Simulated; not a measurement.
# AlHO (singlet): one geometry, many settings at distance O2–H3 = 0.772 Å

Aim: run AlHO (singlet) at one geometry under a spread of methods and options, and see what each costs and gives.

Program: an electronic-structure code, Gaussian basis. Level of theory: the settings change from run to run. These are calculated values, not measurements.

29 further runs of the same task are left out: 16 for a known fault of the program, 8 that didn't finish, 5 set aside as unsound or not needed.

**1. What is computed**

The geometry derives from a PBE0/def2-TZVP stationary point (not a proven minimum). One bond is set to the value named and the two fragments are kept rigid.

3 atoms, charge 0, spin multiplicity 1.

Atoms are counted from 1 here; the program's logs count them from 0.

Bond lengths: Al1–O2 1.674 Å, O2–H3 0.772 Å. Angles: Al1–O2–H3 180.0°.

**2. MP2 on RHF/6-31G**

Input file in.yaml:

```yaml
crystal:
  periodic: [false, false, false]
  atoms:
    - {symbol: Al, position_ang: [0.000000, 0.000000, 1.373647]}
    - {symbol: O, position_ang: [0.000000, 0.000000, -0.300823]}
    - {symbol: H, position_ang: [0.000000, 0.000000, -1.072823]}
basis:
  gaussian: {orbitals: 6-31G}
magnetization: {spin_polarized: false}
correlation: {method: mp2, electrons: outside_noble_gas}
```

Run with:

```sh
$ dft run in.yaml --threads 1 --pin off --events-out ev --progress --plain --max-ram 2393MiB
```

Log:

```text
Functional definition: HF
  name "HF"
  cite "Fock, Z. Phys. 61, 126 (1930) doi:10.1007/BF01340294"
  parent pbe
  exchange = exact_x
  correlation = 0
245 factors; integrals over basis functions are off by at most 4.8e-4 eV
mean field evaluation 1: about -8631.5344 eV, gradient 3.9e1 eV
mean field evaluation 2: about -8631.5397 eV, gradient 3.9e1 eV
mean field evaluation 4: about -8634.5112 eV, gradient 1.5e0 eV
mean field evaluation 8: about -8634.5255 eV, gradient 5.9e-4 eV
mean field -8634.52546316 eV, -317.3129580796 hartree, gradient 2.6e-6 eV, S^2 0.000000; 0 other end points of the search recorded, 0 dependent functions left out
6 core orbitals not correlated: weight in the atoms' cores, before any rotation towards them, 1.000 or more for the frozen orbitals, at most 0.000 for the correlated occupied ones
reference -8634.52546316 eV, -317.3129580796 hartree; 5, 5 occupied and 13, 13 virtual orbitals, 245 factors
second order -3.90962232 eV of doubles, -0.00000000 eV of singles
Total energy: -8638.43508548 eV, -317.4566340496 hartree
```

It took 0.09 s on 1 thread of Arm Neoverse V2, shared host.

**3. BCCD(T) on RHF/STO-3G**

in.yaml, as its differences from that of step 2:

```diff
@@ -7,4 +7,6 @@
 basis:
-  gaussian: {orbitals: 6-31G}
+  gaussian: {orbitals: STO-3G}
 magnetization: {spin_polarized: false}
-correlation: {method: mp2, electrons: outside_noble_gas}
+correlation: {method: bccd_t, electrons: valence}
+scf: {omitted_lower_state_checks: [cluster_reference]}
+output: {forces: true}
```

Same command.

Log, shortened:

```text
Functional definition: HF
  name "HF"
  cite "Fock, Z. Phys. 61, 126 (1930) doi:10.1007/BF01340294"
  parent pbe
[...]
175 factors; integrals over basis functions are off by at most 6.8e-5 eV
[...]
mean field -8526.09012747 eV, -313.3280329929 hartree, gradient 5.6e-7 eV, S^2 0.000000; 0 other end points of the search recorded, 0 dependent functions left out
6 core orbitals not correlated: weight in the atoms' cores, before any rotation towards them, 1.000 or more for the frozen orbitals, at most 0.000 for the correlated occupied ones
reference -8526.09012747 eV, -313.3280329929 hartree; 5, 5 occupied and 4, 4 virtual orbitals, 175 factors
second order -1.37672268 eV of doubles, -0.00000000 eV of singles
cycle   1  -1.53982660 eV  change   -1.6e-1 eV  update   8.3e-2
[...]
cycle   9  -1.74572062 eV  change    2.3e-6 eV  update   1.1e-6
perturbative correction -0.12845850 eV, -0.0047207627 hartree
[...]
Total energy: -8527.96430658 eV, -313.3969078050 hartree
Atom 0 at     0.000000     0.000000     1.373647 Å, force     0.000000    -0.000000    -2.465312 eV/Å
Atom 1 at     0.000000     0.000000    -0.300823 Å, force    -0.000000     0.000000    28.546512 eV/Å
Atom 2 at     0.000000     0.000000    -1.072823 Å, force     0.000000    -0.000000   -26.081200 eV/Å
Dipole moment:    -0.000000    -0.000000    -0.028187 e Å
Checks for a lower state left out: cluster_reference
```

Wall time 0.15 s (1 thread of Arm Neoverse V2, shared host).

From the report: correlation -1.8742 eV; largest double amplitude 0.12.

**4. BCCD(T)/cc-pVTZ-DK**

in.yaml, as its differences from that of step 3:

```diff
@@ -7,6 +7,7 @@
 basis:
-  gaussian: {orbitals: STO-3G}
+  gaussian: {orbitals: cc-pVTZ-DK}
 magnetization: {spin_polarized: false}
+hamiltonian: {xc: {name: PBE}}
 correlation: {method: bccd_t, electrons: valence}
-scf: {omitted_lower_state_checks: [cluster_reference]}
+accuracy: high
 output: {forces: true}
```

Same command.

Log, shortened:

```text
Functional definition: PBE
  name "PBE"
  cite "Perdew, Burke & Ernzerhof, Phys. Rev. Lett. 77, 3865 (1996) doi:10.1103/PhysRevLett.77.3865"
  parent pbe
[...]
1122 factors; integrals over basis functions are off by at most 3.8e-9 eV
[...]
mean field -8668.28878829 eV, -318.5537373924 hartree, gradient 3.0e-8 eV, S^2 0.000000; 0 other end points of the search recorded, 0 dependent functions left out
6 core orbitals not correlated: weight in the atoms' cores, before any rotation towards them, 1.000 or more for the frozen orbitals, at most 0.000 for the correlated occupied ones
reference -8649.68490578 eV, -317.8700573204 hartree; 5, 5 occupied and 67, 67 virtual orbitals, 1122 factors
second order -8.41603256 eV of doubles, -0.30867721 eV of singles
cycle   1  -8.43948600 eV  change    2.7e-1 eV  update   9.0e-2
[...]
cycle  21  -8.75210573 eV  change  -7.4e-10 eV  update  8.0e-10
perturbative correction -0.29376272 eV, -0.0107955810 hartree
[...]
Total energy: -8658.73077424 eV, -318.2024868547 hartree
Relativity: scalar
Atom 0 at     0.000000     0.000000     1.373647 Å, force     0.000000     0.000000     0.217867 eV/Å
Atom 1 at     0.000000     0.000000    -0.300823 Å, force     0.000000     0.000000    19.157121 eV/Å
Atom 2 at     0.000000     0.000000    -1.072823 Å, force     0.000000    -0.000000   -19.374988 eV/Å
Dipole moment:     0.000000    -0.000000    -0.198044 e Å
```

It took 18 s on 1 thread of Arm Neoverse V2, shared host; peak memory 0.56 GiB.

From the report: correlation -9.0459 eV; largest double amplitude 0.10.

**5. The runs in one table**

Where basis and cores are those of an earlier FCI/6-31G run (-8638.8565 eV), and the state is the same kind, the miss against it is given.

| level | correlated | functions | energy (eV) | from FCI (meV) | time |
| --- | --- | --- | --- | --- | --- |
| MP2 on RHF/6-31G | outside noble gas | 24 | -8638.4351 | 421.4 | 0.09 s |
| BCCD(T) on RHF/STO-3G | valence | 15 | -8527.9643 |  | 0.15 s |
| BCCD(T)/cc-pVTZ-DK (on PBE orbitals) | valence | 78 | -8658.7308 |  | 18 s |

**6. Outcome**

| quantity | value |
| --- | --- |
| runs | 3 |
| quickest | MP2 on RHF/6-31G, 0.09 s |
| slowest | BCCD(T)/cc-pVTZ-DK (on PBE orbitals), 18 s |

**Reading.** Total energies in different bases, with other cores or another treatment of relativity can't be set against each other. BCCD(T)/cc-pVTZ-DK (on PBE orbitals) took 195 times as long as MP2 on RHF/6-31G; the jobs differ in more than the method.
